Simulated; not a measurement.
# N₂ with COS: structure and interaction energy, part 3 of 4

Gaussian basis.

### 15 CCSD(T)/def2-TZVPPD

The inputs:

ab/in.yaml

```yaml
crystal:
  periodic: [false, false, false]
  atoms:
    - {symbol: N, position_ang: [-0.532359, -0.130908, -2.093850]}
    - {symbol: N, position_ang: [0.525385, 0.089729, -2.234343]}
    - {symbol: O, position_ang: [1.102858, 0.633234, 1.193058]}
    - {symbol: C, position_ang: [0.117974, 0.078852, 1.418734]}
    - {symbol: S, position_ang: [-1.213859, -0.670807, 1.716401]}
basis:
  gaussian: {orbitals: "def2-TZVPPD.json"}
correlation: {method: ccsd_t}
```

a/in.yaml

```yaml
crystal:
  periodic: [false, false, false]
  atoms:
    - {symbol: N, position_ang: [-0.532359, -0.130908, -2.093850]}
    - {symbol: N, position_ang: [0.525385, 0.089729, -2.234343]}
basis:
  gaussian:
    orbitals: "def2-TZVPPD.json"
    ghost_atoms:
      - {symbol: O, position_ang: [1.102858, 0.633234, 1.193058]}
      - {symbol: C, position_ang: [0.117974, 0.078852, 1.418734]}
      - {symbol: S, position_ang: [-1.213859, -0.670807, 1.716401]}
correlation: {method: ccsd_t}
```

b/in.yaml

```yaml
crystal:
  periodic: [false, false, false]
  atoms:
    - {symbol: O, position_ang: [1.102858, 0.633234, 1.193058]}
    - {symbol: C, position_ang: [0.117974, 0.078852, 1.418734]}
    - {symbol: S, position_ang: [-1.213859, -0.670807, 1.716401]}
basis:
  gaussian:
    orbitals: "def2-TZVPPD.json"
    ghost_atoms:
      - {symbol: N, position_ang: [-0.532359, -0.130908, -2.093850]}
      - {symbol: N, position_ang: [0.525385, 0.089729, -2.234343]}
correlation: {method: ccsd_t}
```

Each run has its own folder and the same command.

The run is started by

```console
$ dft run in.yaml --threads 4 --pin off --events-out ev --progress --plain --max-ram 9574MiB
```

Output in ab, cut to the lines that bear on the results:

```text
Functional definition: HF
  name "HF"
  cite "Fock, Z. Phys. 61, 126 (1930) doi:10.1007/BF01340294"
  parent pbe
[...]
1258 factors; integrals over basis functions are off by at most 1.4e-3 eV
[...]
mean field -16852.82404034 eV, -619.3298602280 hartree, gradient 2.2e-6 eV, S^2 0.000000; 0 other end points of the search recorded, 0 dependent functions left out
9 core orbitals not correlated: weight in the atoms' cores, before any rotation towards them, 1.000 or more for the frozen orbitals, at most 0.000 for the correlated occupied ones
reference -16852.82404034 eV, -619.3298602280 hartree; 13, 13 occupied and 180, 180 virtual orbitals, 1258 factors
second order -25.02219030 eV of doubles, -0.00000000 eV of singles
cycle   1  -24.04908924 eV  change    9.7e-1 eV  update   1.5e-1
[...]
cycle   9  -25.06879629 eV  change   -2.5e-5 eV  update   2.9e-5
perturbative correction -1.35988843 eV, -0.0499749780 hartree
Total energy: -16879.25272505 eV, -620.3010964773 hartree
```

a printed, cut to the lines that bear on the results:

```text
Functional definition: HF
  name "HF"
  cite "Fock, Z. Phys. 61, 126 (1930) doi:10.1007/BF01340294"
  parent pbe
[...]
1262 factors; integrals over basis functions are off by at most 1.4e-3 eV
[...]
mean field -2965.76604715 eV, -108.9898919642 hartree, gradient 7.2e-7 eV, S^2 0.000000; 0 other end points of the search recorded, 0 dependent functions left out
2 core orbitals not correlated: weight in the atoms' cores, before any rotation towards them, 1.000 or more for the frozen orbitals, at most 0.000 for the correlated occupied ones
reference -2965.76604715 eV, -108.9898919642 hartree; 5, 5 occupied and 195, 195 virtual orbitals, 1262 factors
second order -10.11135468 eV of doubles, -0.00000000 eV of singles
cycle   1  -9.66739594 eV  change    4.4e-1 eV  update   8.1e-2
[...]
cycle   8  -10.08656298 eV  change   -1.2e-5 eV  update   8.1e-6
perturbative correction -0.49719877 eV, -0.0182717177 hartree
Total energy: -2976.34980889 eV, -109.3788380345 hartree
```

b printed, cut to the lines that bear on the results:

```text
Functional definition: HF
  name "HF"
  cite "Fock, Z. Phys. 61, 126 (1930) doi:10.1007/BF01340294"
  parent pbe
[...]
1258 factors; integrals over basis functions are off by at most 1.4e-3 eV
[...]
mean field -13887.08223865 eV, -510.3408592679 hartree, gradient 1.4e-6 eV, S^2 0.000000; 0 other end points of the search recorded, 0 dependent functions left out
7 core orbitals not correlated: weight in the atoms' cores, before any rotation towards them, 1.000 or more for the frozen orbitals, at most 0.000 for the correlated occupied ones
reference -13887.08223865 eV, -510.3408592679 hartree; 8, 8 occupied and 187, 187 virtual orbitals, 1258 factors
second order -14.86070322 eV of doubles, -0.00000000 eV of singles
cycle   1  -14.35101063 eV  change    5.1e-1 eV  update   1.2e-1
[...]
cycle  10  -14.94779670 eV  change    5.8e-6 eV  update   9.2e-6
perturbative correction -0.85501460 eV, -0.0314212069 hartree
Total energy: -13902.88504995 eV, -510.9216018717 hartree
```

Times: 53 s (ab), 12 s (a), 22 s (b) on 4 threads of Arm Neoverse V1, shared host; peak memory 2.6 GiB.

Interaction energy, ab − a − b: -1.72 kJ/mol.

### 16 MP2/def2-QZVPPD

Changes to ab/in.yaml since step 15:

```diff
@@ -9,3 +9,3 @@
 basis:
-  gaussian: {orbitals: "def2-TZVPPD.json"}
-correlation: {method: ccsd_t}
+  gaussian: {orbitals: "def2-QZVPPD.json"}
+correlation: {method: mp2}
```

Changes to a/in.yaml since step 15:

```diff
@@ -7,3 +7,3 @@
   gaussian:
-    orbitals: "def2-TZVPPD.json"
+    orbitals: "def2-QZVPPD.json"
     ghost_atoms:
@@ -12,2 +12,2 @@
       - {symbol: S, position_ang: [-1.213859, -0.670807, 1.716401]}
-correlation: {method: ccsd_t}
+correlation: {method: mp2}
```

Changes to b/in.yaml since step 15:

```diff
@@ -8,3 +8,3 @@
   gaussian:
-    orbitals: "def2-TZVPPD.json"
+    orbitals: "def2-QZVPPD.json"
     ghost_atoms:
@@ -12,2 +12,2 @@
       - {symbol: N, position_ang: [0.525385, 0.089729, -2.234343]}
-correlation: {method: ccsd_t}
+correlation: {method: mp2}
```

One command serves all of them, each in its own folder.

The run is started by

```console
$ dft run in.yaml --threads 4 --pin off --events-out ev --progress --plain --max-ram 9574MiB
```

Log of ab, cut to the lines that bear on the results:

```text
Functional definition: HF
  name "HF"
  cite "Fock, Z. Phys. 61, 126 (1930) doi:10.1007/BF01340294"
  parent pbe
[...]
2012 factors; integrals over basis functions are off by at most 9.9e-4 eV
[...]
mean field -16853.35069507 eV, -619.3492144325 hartree, gradient 1.9e-6 eV, S^2 0.000000; 0 other end points of the search recorded, 0 dependent functions left out
9 core orbitals not correlated: weight in the atoms' cores, before any rotation towards them, 1.000 or more for the frozen orbitals, at most 0.000 for the correlated occupied ones
reference -16853.35069507 eV, -619.3492144325 hartree; 13, 13 occupied and 312, 312 virtual orbitals, 2012 factors
second order -26.77923060 eV of doubles, -0.00000000 eV of singles
Total energy: -16880.12992567 eV, -620.3333330053 hartree
```

Output in a, cut to the lines that bear on the results:

```text
Functional definition: HF
  name "HF"
  cite "Fock, Z. Phys. 61, 126 (1930) doi:10.1007/BF01340294"
  parent pbe
[...]
2011 factors; integrals over basis functions are off by at most 9.9e-4 eV
[...]
mean field -2965.88045872 eV, -108.9940965121 hartree, gradient 2.5e-6 eV, S^2 0.000000; 0 other end points of the search recorded, 0 dependent functions left out
2 core orbitals not correlated: weight in the atoms' cores, before any rotation towards them, 1.000 or more for the frozen orbitals, at most 0.000 for the correlated occupied ones
reference -2965.88045872 eV, -108.9940965121 hartree; 5, 5 occupied and 327, 327 virtual orbitals, 2011 factors
second order -10.77864550 eV of doubles, -0.00000000 eV of singles
Total energy: -2976.65910422 eV, -109.3902044282 hartree
```

Log of b, cut to the lines that bear on the results:

```text
Functional definition: HF
  name "HF"
  cite "Fock, Z. Phys. 61, 126 (1930) doi:10.1007/BF01340294"
  parent pbe
[...]
2012 factors; integrals over basis functions are off by at most 9.9e-4 eV
[...]
mean field -13887.49445284 eV, -510.3560078602 hartree, gradient 1.5e-6 eV, S^2 0.000000; 0 other end points of the search recorded, 0 dependent functions left out
7 core orbitals not correlated: weight in the atoms' cores, before any rotation towards them, 1.000 or more for the frozen orbitals, at most 0.000 for the correlated occupied ones
reference -13887.49445284 eV, -510.3560078602 hartree; 8, 8 occupied and 319, 319 virtual orbitals, 2012 factors
second order -15.94774478 eV of doubles, -0.00000000 eV of singles
Total energy: -13903.44219762 eV, -510.9420766710 hartree
```

Times: 8 s (ab), 5.5 s (a), 6.5 s (b) on 4 threads of Arm Neoverse V1, shared host; peak memory 1.2 GiB.

Interaction energy, ab − a − b: -2.76 kJ/mol.

### 17 Hartree-Fock/STO-3G

Changes to ab/in.yaml since step 16:

```diff
@@ -9,3 +9,3 @@
 basis:
-  gaussian: {orbitals: "def2-QZVPPD.json"}
-correlation: {method: mp2}
+  gaussian: {orbitals: STO-3G}
+hamiltonian: {xc: hf}
```

Changes to a/in.yaml since step 16:

```diff
@@ -7,3 +7,3 @@
   gaussian:
-    orbitals: "def2-QZVPPD.json"
+    orbitals: STO-3G
     ghost_atoms:
@@ -12,2 +12,2 @@
       - {symbol: S, position_ang: [-1.213859, -0.670807, 1.716401]}
-correlation: {method: mp2}
+hamiltonian: {xc: hf}
```

Changes to b/in.yaml since step 16:

```diff
@@ -8,3 +8,3 @@
   gaussian:
-    orbitals: "def2-QZVPPD.json"
+    orbitals: STO-3G
     ghost_atoms:
@@ -12,2 +12,2 @@
       - {symbol: N, position_ang: [0.525385, 0.089729, -2.234343]}
-correlation: {method: mp2}
+hamiltonian: {xc: hf}
```

One command serves all of them, each in its own folder.

The run is started by

```console
$ dft run in.yaml --threads 4 --pin off --events-out ev --progress --plain --max-ram 9574MiB
```

Output in ab, cut to the lines that bear on the results:

```text
Functional definition: HF
  name "HF"
  cite "Fock, Z. Phys. 61, 126 (1930) doi:10.1007/BF01340294"
  parent pbe
[...]
370 factors; integrals over basis functions are off by at most 2.8e-5 eV
[...]
mean field -16650.51994828 eV, -611.8953219713 hartree, gradient 3.3e-5 eV, S^2 0.000000; 0 other end points of the search recorded, 0 dependent functions left out
reference -16650.51994828 eV, -611.8953219713 hartree; 22, 22 occupied and 7, 7 virtual orbitals, 370 factors
Total energy: -16650.51994828 eV, -611.8953219713 hartree
```

a printed, cut to the lines that bear on the results:

```text
Functional definition: HF
  name "HF"
  cite "Fock, Z. Phys. 61, 126 (1930) doi:10.1007/BF01340294"
  parent pbe
[...]
299 factors; integrals over basis functions are off by at most 1.4e-3 eV
[...]
mean field -2925.04569507 eV, -107.4934466265 hartree, gradient 6.6e-5 eV, S^2 0.000000; 0 other end points of the search recorded, 0 dependent functions left out
reference -2925.04569507 eV, -107.4934466265 hartree; 7, 7 occupied and 22, 22 virtual orbitals, 299 factors
Total energy: -2925.04569507 eV, -107.4934466265 hartree
```

Output in b, cut to the lines that bear on the results:

```text
Functional definition: HF
  name "HF"
  cite "Fock, Z. Phys. 61, 126 (1930) doi:10.1007/BF01340294"
  parent pbe
[...]
334 factors; integrals over basis functions are off by at most 9.7e-4 eV
[...]
mean field -13725.49408798 eV, -504.4026042591 hartree, gradient 1.3e-5 eV, S^2 0.000000; 0 other end points of the search recorded, 0 dependent functions left out
reference -13725.49408798 eV, -504.4026042591 hartree; 15, 15 occupied and 14, 14 virtual orbitals, 334 factors
Total energy: -13725.49408798 eV, -504.4026042591 hartree
```

Times: 0.1 s (ab), 0.1 s (a), 0.1 s (b) on 4 threads of Arm Neoverse V1, shared host.

Interaction energy, ab − a − b: +1.91 kJ/mol.

### 18 PBE-D4/STO-3G

The same edit goes into each in.yaml of step 17 (ab, a, b):

```diff
-hamiltonian: {xc: hf}
+hamiltonian: {xc: pbe, dispersion: d4}
```

One command serves all of them, each in its own folder.

The run is started by

```console
$ dft run in.yaml --threads 4 --pin off --events-out ev --progress --plain --max-ram 9574MiB
```

ab printed, cut to the lines that bear on the results:

```text
Functional definition: PBE
  name "PBE"
  cite "Perdew, Burke & Ernzerhof, Phys. Rev. Lett. 77, 3865 (1996) doi:10.1103/PhysRevLett.77.3865"
  parent pbe
[...]
370 factors; integrals over basis functions are off by at most 2.8e-5 eV
[...]
mean field -16686.73098077 eV, -613.2260528707 hartree, gradient 6.6e-6 eV, S^2 0.000000; 0 other end points of the search recorded, 0 dependent functions left out
reference -16686.73099265 eV, -613.2260533073 hartree; 22, 22 occupied and 7, 7 virtual orbitals, 370 factors
Total energy: -16686.81903248 eV, -613.2292887115 hartree
```

Log of a, cut to the lines that bear on the results:

```text
Functional definition: PBE
  name "PBE"
  cite "Perdew, Burke & Ernzerhof, Phys. Rev. Lett. 77, 3865 (1996) doi:10.1103/PhysRevLett.77.3865"
  parent pbe
[...]
299 factors; integrals over basis functions are off by at most 1.4e-3 eV
[...]
mean field -2936.70451243 eV, -107.9219002619 hartree, gradient 1.0e-5 eV, S^2 0.000000; 0 other end points of the search recorded, 0 dependent functions left out
reference -2936.70452078 eV, -107.9219005688 hartree; 7, 7 occupied and 22, 22 virtual orbitals, 299 factors
Total energy: -2936.71440792 eV, -107.9222639146 hartree
```

Log of b, cut to the lines that bear on the results:

```text
Functional definition: PBE
  name "PBE"
  cite "Perdew, Burke & Ernzerhof, Phys. Rev. Lett. 77, 3865 (1996) doi:10.1103/PhysRevLett.77.3865"
  parent pbe
[...]
334 factors; integrals over basis functions are off by at most 9.7e-4 eV
[...]
mean field -13750.03227490 eV, -505.3043659959 hartree, gradient 2.5e-6 eV, S^2 0.000000; 0 other end points of the search recorded, 0 dependent functions left out
reference -13750.03228438 eV, -505.3043663444 hartree; 15, 15 occupied and 14, 14 virtual orbitals, 334 factors
Total energy: -13750.07952342 eV, -505.3061023469 hartree
```

Wall times: 0.25 s (ab), 0.2 s (a), 0.2 s (b) on 4 threads of Arm Neoverse V1, shared host.

Interaction energy, ab − a − b: -2.42 kJ/mol.

### 19 B3LYP-D4/6-31G

Changes to ab/in.yaml since step 18:

```diff
@@ -9,3 +9,3 @@
 basis:
-  gaussian: {orbitals: STO-3G}
-hamiltonian: {xc: pbe, dispersion: d4}
+  gaussian: {orbitals: 6-31G}
+hamiltonian: {xc: {name: B3LYP}, dispersion: d4}
```

Changes to a/in.yaml since step 18:

```diff
@@ -7,3 +7,3 @@
   gaussian:
-    orbitals: STO-3G
+    orbitals: 6-31G
     ghost_atoms:
@@ -12,2 +12,2 @@
       - {symbol: S, position_ang: [-1.213859, -0.670807, 1.716401]}
-hamiltonian: {xc: pbe, dispersion: d4}
+hamiltonian: {xc: {name: B3LYP}, dispersion: d4}
```

Changes to b/in.yaml since step 18:

```diff
@@ -8,3 +8,3 @@
   gaussian:
-    orbitals: STO-3G
+    orbitals: 6-31G
     ghost_atoms:
@@ -12,2 +12,2 @@
       - {symbol: N, position_ang: [0.525385, 0.089729, -2.234343]}
-hamiltonian: {xc: pbe, dispersion: d4}
+hamiltonian: {xc: {name: B3LYP}, dispersion: d4}
```

Each run has its own folder and the same command.

The run is started by

```console
$ dft run in.yaml --threads 4 --pin off --events-out ev --progress --plain --max-ram 9574MiB
```

ab printed, cut to the lines that bear on the results:

```text
Functional definition: B3LYP
  name "B3LYP"
  cite "Stephens, Devlin, Chabalowski & Frisch, J. Phys. Chem. 98, 11623 (1994) doi:10.1021/j100096a001"
  cite "Becke, Phys. Rev. A 38, 3098 (1988) doi:10.1103/PhysRevA.38.3098"
  cite "Lee, Yang & Parr, Phys. Rev. B 37, 785 (1988) doi:10.1103/PhysRevB.37.785"
  cite "Vosko, Wilk & Nusair, Can. J. Phys. 58, 1200 (1980) doi:10.1139/p80-159"
[...]
611 factors; integrals over basis functions are off by at most 1.9e-4 eV
[...]
mean field -16896.23548485 eV, -620.9252013883 hartree, gradient 4.4e-5 eV, S^2 0.000000; 0 other end points of the search recorded, 0 dependent functions left out
reference -16896.23567867 eV, -620.9252085113 hartree; 22, 22 occupied and 27, 27 virtual orbitals, 611 factors
Total energy: -16896.37489260 eV, -620.9303245289 hartree
```

Output in a, cut to the lines that bear on the results:

```text
Functional definition: B3LYP
  name "B3LYP"
  cite "Stephens, Devlin, Chabalowski & Frisch, J. Phys. Chem. 98, 11623 (1994) doi:10.1021/j100096a001"
  cite "Becke, Phys. Rev. A 38, 3098 (1988) doi:10.1103/PhysRevA.38.3098"
  cite "Lee, Yang & Parr, Phys. Rev. B 37, 785 (1988) doi:10.1103/PhysRevB.37.785"
  cite "Vosko, Wilk & Nusair, Can. J. Phys. 58, 1200 (1980) doi:10.1139/p80-159"
[...]
509 factors; integrals over basis functions are off by at most 1.4e-3 eV
[...]
mean field -2978.81027025 eV, -109.4692583216 hartree, gradient 7.5e-5 eV, S^2 0.000000; 0 other end points of the search recorded, 0 dependent functions left out
reference -2978.81040955 eV, -109.4692634408 hartree; 7, 7 occupied and 42, 42 virtual orbitals, 509 factors
Total energy: -2978.82643609 eV, -109.4698524052 hartree
```

Log of b, cut to the lines that bear on the results:

```text
Functional definition: B3LYP
  name "B3LYP"
  cite "Stephens, Devlin, Chabalowski & Frisch, J. Phys. Chem. 98, 11623 (1994) doi:10.1021/j100096a001"
  cite "Becke, Phys. Rev. A 38, 3098 (1988) doi:10.1103/PhysRevA.38.3098"
  cite "Lee, Yang & Parr, Phys. Rev. B 37, 785 (1988) doi:10.1103/PhysRevB.37.785"
  cite "Vosko, Wilk & Nusair, Can. J. Phys. 58, 1200 (1980) doi:10.1139/p80-159"
[...]
515 factors; integrals over basis functions are off by at most 1.1e-3 eV
[...]
mean field -13917.45368557 eV, -511.4569893559 hartree, gradient 5.1e-5 eV, S^2 0.000000; 0 other end points of the search recorded, 0 dependent functions left out
reference -13917.45386320 eV, -511.4569958835 hartree; 15, 15 occupied and 34, 34 virtual orbitals, 515 factors
Total energy: -13917.53179316 eV, -511.4598597568 hartree
```

They took 0.45 s (ab), 0.3 s (a), 0.35 s (b) on 4 threads of Arm Neoverse V1, shared host.

E(ab) − E(a) − E(b) = -1.61 kJ/mol.

### 20 SPW92/def2-SVP

Changes to ab/in.yaml since step 19:

```diff
@@ -9,3 +9,3 @@
 basis:
-  gaussian: {orbitals: 6-31G}
-hamiltonian: {xc: {name: B3LYP}, dispersion: d4}
+  gaussian: {orbitals: def2-SVP}
+hamiltonian: {xc: lda}
```

Changes to a/in.yaml since step 19:

```diff
@@ -7,3 +7,3 @@
   gaussian:
-    orbitals: 6-31G
+    orbitals: def2-SVP
     ghost_atoms:
@@ -12,2 +12,2 @@
       - {symbol: S, position_ang: [-1.213859, -0.670807, 1.716401]}
-hamiltonian: {xc: {name: B3LYP}, dispersion: d4}
+hamiltonian: {xc: lda}
```

Changes to b/in.yaml since step 19:

```diff
@@ -8,3 +8,3 @@
   gaussian:
-    orbitals: 6-31G
+    orbitals: def2-SVP
     ghost_atoms:
@@ -12,2 +12,2 @@
       - {symbol: N, position_ang: [0.525385, 0.089729, -2.234343]}
-hamiltonian: {xc: {name: B3LYP}, dispersion: d4}
+hamiltonian: {xc: lda}
```

The same command starts each run, in its folder.

The run is started by

```console
$ dft run in.yaml --threads 4 --pin off --events-out ev --progress --plain --max-ram 9574MiB
```

Log of ab, cut to the lines that bear on the results:

```text
Functional definition: SPW92
  name "SPW92"
  cite "Dirac, Proc. Camb. Phil. Soc. 26, 376 (1930) doi:10.1017/S0305004100016108"
  cite "Slater, Phys. Rev. 81, 385 (1951) doi:10.1103/PhysRev.81.385"
  cite "Perdew & Wang, Phys. Rev. B 45, 13244 (1992) doi:10.1103/PhysRevB.45.13244"
[...]
850 factors; their error is unknown
[...]
mean field -16806.85473418 eV, -617.6405193857 hartree, gradient 2.8e-5 eV, S^2 0.000000; 0 other end points of the search recorded, 0 dependent functions left out
reference -16806.85475148 eV, -617.6405200217 hartree; 22, 22 occupied and 52, 52 virtual orbitals, 850 factors
Total energy: -16806.85475148 eV, -617.6405200217 hartree
```

a printed, cut to the lines that bear on the results:

```text
Functional definition: SPW92
  name "SPW92"
  cite "Dirac, Proc. Camb. Phil. Soc. 26, 376 (1930) doi:10.1017/S0305004100016108"
  cite "Slater, Phys. Rev. 81, 385 (1951) doi:10.1103/PhysRev.81.385"
  cite "Perdew & Wang, Phys. Rev. B 45, 13244 (1992) doi:10.1103/PhysRevB.45.13244"
[...]
687 factors; their error is unknown
[...]
mean field -2953.86069820 eV, -108.5523784603 hartree, gradient 2.0e-5 eV, S^2 0.000000; 0 other end points of the search recorded, 0 dependent functions left out
reference -2953.86071494 eV, -108.5523790755 hartree; 7, 7 occupied and 67, 67 virtual orbitals, 687 factors
Total energy: -2953.86071494 eV, -108.5523790755 hartree
```

Output in b, cut to the lines that bear on the results:

```text
Functional definition: SPW92
  name "SPW92"
  cite "Dirac, Proc. Camb. Phil. Soc. 26, 376 (1930) doi:10.1017/S0305004100016108"
  cite "Slater, Phys. Rev. 81, 385 (1951) doi:10.1103/PhysRev.81.385"
  cite "Perdew & Wang, Phys. Rev. B 45, 13244 (1992) doi:10.1103/PhysRevB.45.13244"
[...]
718 factors; their error is unknown
[...]
mean field -13852.97144265 eV, -509.0873106360 hartree, gradient 2.8e-5 eV, S^2 0.000000; 0 other end points of the search recorded, 0 dependent functions left out
reference -13852.97145895 eV, -509.0873112350 hartree; 15, 15 occupied and 59, 59 virtual orbitals, 718 factors
Total energy: -13852.97145895 eV, -509.0873112350 hartree
```

They took 0.25 s (ab), 0.2 s (a), 0.25 s (b) on 4 threads of Arm Neoverse V1, shared host.

Interaction energy, ab − a − b: -2.18 kJ/mol.

### 21 PBE-D4/def2-SVP

The same edit goes into each in.yaml of step 20 (ab, a, b):

```diff
-hamiltonian: {xc: lda}
+hamiltonian: {xc: pbe, dispersion: d4}
```

The same command starts each run, in its folder.

The run is started by

```console
$ dft run in.yaml --threads 4 --pin off --events-out ev --progress --plain --max-ram 9574MiB
```

ab printed, cut to the lines that bear on the results:

```text
Functional definition: PBE
  name "PBE"
  cite "Perdew, Burke & Ernzerhof, Phys. Rev. Lett. 77, 3865 (1996) doi:10.1103/PhysRevLett.77.3865"
  parent pbe
[...]
850 factors; their error is unknown
[...]
mean field -16881.02692466 eV, -620.3662971101 hartree, gradient 2.9e-5 eV, S^2 0.000000; 0 other end points of the search recorded, 0 dependent functions left out
reference -16881.02694292 eV, -620.3662977813 hartree; 22, 22 occupied and 52, 52 virtual orbitals, 850 factors
Total energy: -16881.11498275 eV, -620.3695331855 hartree
```

Output in a, cut to the lines that bear on the results:

```text
Functional definition: PBE
  name "PBE"
  cite "Perdew, Burke & Ernzerhof, Phys. Rev. Lett. 77, 3865 (1996) doi:10.1103/PhysRevLett.77.3865"
  parent pbe
[...]
687 factors; their error is unknown
[...]
mean field -2974.75660692 eV, -109.3202889418 hartree, gradient 1.9e-5 eV, S^2 0.000000; 0 other end points of the search recorded, 0 dependent functions left out
reference -2974.75662461 eV, -109.3202895920 hartree; 7, 7 occupied and 67, 67 virtual orbitals, 687 factors
Total energy: -2974.76651176 eV, -109.3206529379 hartree
```

Output in b, cut to the lines that bear on the results:

```text
Functional definition: PBE
  name "PBE"
  cite "Perdew, Burke & Ernzerhof, Phys. Rev. Lett. 77, 3865 (1996) doi:10.1103/PhysRevLett.77.3865"
  parent pbe
[...]
718 factors; their error is unknown
[...]
mean field -13906.27455443 eV, -511.0461638638 hartree, gradient 3.0e-5 eV, S^2 0.000000; 0 other end points of the search recorded, 0 dependent functions left out
reference -13906.27457178 eV, -511.0461645015 hartree; 15, 15 occupied and 59, 59 virtual orbitals, 718 factors
Total energy: -13906.32181082 eV, -511.0479005040 hartree
```

Wall times: 0.4 s (ab), 0.3 s (a), 0.35 s (b) on 4 threads of Arm Neoverse V1, shared host.

E(ab) − E(a) − E(b) = -2.57 kJ/mol.

[end of part 3 of 4]
